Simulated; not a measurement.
Data sheet: YN (DFT)

YN:
```cif
data_NY
_chemical_formula_sum 'Y1 N1'
_space_group_name_H-M_alt 'P 1'
_space_group_IT_number 1
_cell_length_a 3.45203
_cell_length_b 3.45203
_cell_length_c 3.45203
_cell_angle_alpha 60.000
_cell_angle_beta 60.000
_cell_angle_gamma 60.000
loop_
_space_group_symop_operation_xyz
  'x, y, z'
loop_
_atom_site_label
_atom_site_type_symbol
_atom_site_fract_x
_atom_site_fract_y
_atom_site_fract_z
_atom_site_occupancy
Y1 Y 0.00000 0.00000 0.00000 1
N1 N 0.50000 0.50000 0.50000 1
```

Space group Fm-3m (No. 225), rock salt; conventional cell a = b = c = 4.8819 Å, α = β = γ = 90.00°.

Method: the unnamed program at the HSE06 level (PAW). Geometry: relaxed at this level of theory. Other levels are named where they apply.

Cell and energy:

* **Volume per atom**: 14.54 Å³
* **Density**: 5.88 g/cm³

Electronic structure:

* **Band gap**: 1.08 eV (indirect)
* **Valence-band maximum**: at Γ
* **Conduction-band minimum**: at X (3 equivalent valleys)
* **Smallest direct gap on the standard path**: 1.54 eV
* **Gap with spin–orbit coupling**: 1.06 eV (at the special points and the edges found without it)

Mechanics:

* **Bulk modulus (Birch–Murnaghan fit)**: 172 GPa
* **Pressure derivative B′**: 4.2

Charges:

- Bader charges = Y +1.99, N -1.99 e

Measured values beside these (the calculation is for a static lattice, so differences also hold thermal and zero-point effects unless the basis says static lattice):

```tsv
quantity	measured	HSE06	basis and source
a (Å)	4.877	4.882	temperature not stated; as given in G. Soto, M.G. Moreno-Armenta, A. Reyes-Serrato, Computational Materials Science (2007), arXiv:cond-mat/0703568
```

The cell was relaxed with HSE06 under the symmetry of its start. No spin polarisation was allowed. The hybrid was solved on a coarse mesh, the path and, where they were found, the r²SCAN edge points; its band edges are the extreme levels among these. Spin–orbit coupling is left out wherever it is not named.

Potentials: the earlier of the program's two PAW sets. The files were generated under PBE; for other functionals the program regenerates the frozen cores, and for LDA and PBEsol the local potential too.
